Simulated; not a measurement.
## SiGe (P6_3mc)

The calculation used DFT PBE, scalar-relativistic, plane waves, PAW.

Cutoff 420 eV; k points 12×12×6 on the computed 4-atom cell (Γ-centred); Gaussian smearing, width 0.02 eV; no spin polarisation.

The structure is relaxed at this level of theory with its symmetry kept. Whether it is the stable form of this composition wasn't checked.

The structure is hexagonal, space group P6_3mc (No. 186). The conventional cell has a = 3.943 Å, b = 3.943 Å, c = 6.510 Å, α = 90.00°, β = 90.00°, γ = 120.00°. Around Si (site symmetry 3m) lie 4 Ge at 2.42 to 2.44 Å. Around Ge (site symmetry 3m) lie 4 Si at 2.42 to 2.44 Å.

```
Volume per atom                                                                                                                             : 21.91 Å³
Formation energy from the elements' standard states (uncorrected)                                                                           : +0.037 eV/atom
Kohn–Sham band gap                                                                                                                          : 0.38 eV, direct at Γ
Löwdin character of the top 1 eV of the valence band                                                                                        : Ge 4p 50 %, Si 3p 47 %
Löwdin character of the lowest 1 eV of the conduction band                                                                                  : Si 3p 32 %, Ge 4p 24 %, Si 3s 18 %, Ge 4s 18 %, unprojected 9 %
Electron masses at the edge by Cartesian direction of the standard setting (m_e; degenerate bands sorted by energy; no spin-orbit coupling) : x: 0.090; y: 0.090; z: 1.1
Hole masses at the edge by Cartesian direction of the standard setting (m_e; degenerate bands sorted by energy; no spin-orbit coupling)     : x: 0.54, 0.064; y: 0.54, 0.064; z: 0.54, 0.54
Bulk modulus                                                                                                                                : 74 GPa
Its pressure derivative                                                                                                                     : 4.6
Electronic dielectric constant xx, yy, zz of the standard setting (independent particles)                                                   : 14.8, 14.8, 15.9
Bader charges (e)                                                                                                                           : Si (2 in the cell) 0.23, Ge (2 in the cell) -0.23
```

Cost: 13 of the runs behind this (inputs of 2 to 4 atoms) needed 1.4 to 73 s of wall time each (median 11 s), on one thread of AMD EPYC 9R45 (Zen 5) or Intel Xeon 6975P-C (Granite Rapids), where recorded. Of these: PBE fixed-volume relaxation (7 runs), 8.3 to 14 s each; PBE cell relaxation, 30 s; PBE single point, 46 s. Launch command of the longest: `dft run input.yaml --threads 1 --pin off --max-ram 2560MiB --backend cpu --events-out ev --progress --plain --runs-dir out`. This isn't a like-for-like benchmark. Some hosts were shared with other jobs. The program was a development build.
